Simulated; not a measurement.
Spinel CdIn2S4, treated with BLYP (PAW).

Run with plane-wave cutoff 520 eV, 6×6×6 k mesh, Fermi–Dirac smearing 0.01 eV, scalar-relativistic PAW data made under PBE.

Shape and atoms are relaxed at each volume.

Pressure at four volumes; x = ln(V/25.287 Å³). One pressure is withheld.

```
V (Å³/atom)        x  P (GPa)
-----------  -------  -------
24.276       -0.0408        ?
24.782       -0.0202     1.15
25.287        0.0000     0.00
26.299        0.0392    -1.92
```

Question: Pass a parabola P(x) through the three rows shown, estimate the bulk modulus and its pressure derivative near zero pressure, and predict the withheld pressure.

Answer: Slopes between the rows: (0.00 − (1.15))/(0.0000 − (-0.0202)) = -56.93 and (-1.92 − (0.00))/(0.0392 − (0.0000)) = -48.98 GPa. Their difference over the span 0.0594 is c = 7.95/0.0594 = 133.8 GPa, so P(x) = 1.15 + (-56.93)(x − (-0.0202)) + 133.8 (x − (-0.0202))(x − (0.0000)). At the middle row B = −dP/dx = −[-56.93 + 133.8 × 0.0202] = 54.2 GPa, and B′ = dB/dP = 2c/B = 4.9. At x = -0.0408 the parabola gives 2.44 GPa; the run gives 2.43 GPa. The Birch–Murnaghan fit to the energies at all volumes has B0 = 53.9 GPa and B′ = 4.9.

Measured, for comparison: bulk modulus 78 GPa (temperature not stated, no zero-point or thermal correction, high-pressure X-ray diffraction (their note d); as tabulated in Krasnenko and Brik (2014), arXiv:1310.3228). Computed (rounded) less measured: bulk modulus -31 %.

Note: the cell is over a tenth larger than the published one: the level's own overestimate first of all, though another phase or state, or a fault of the published cell, is possible; the bulk modulus comes from volumes at which shape and atoms were relaxed.

Spin–orbit coupling is not included.
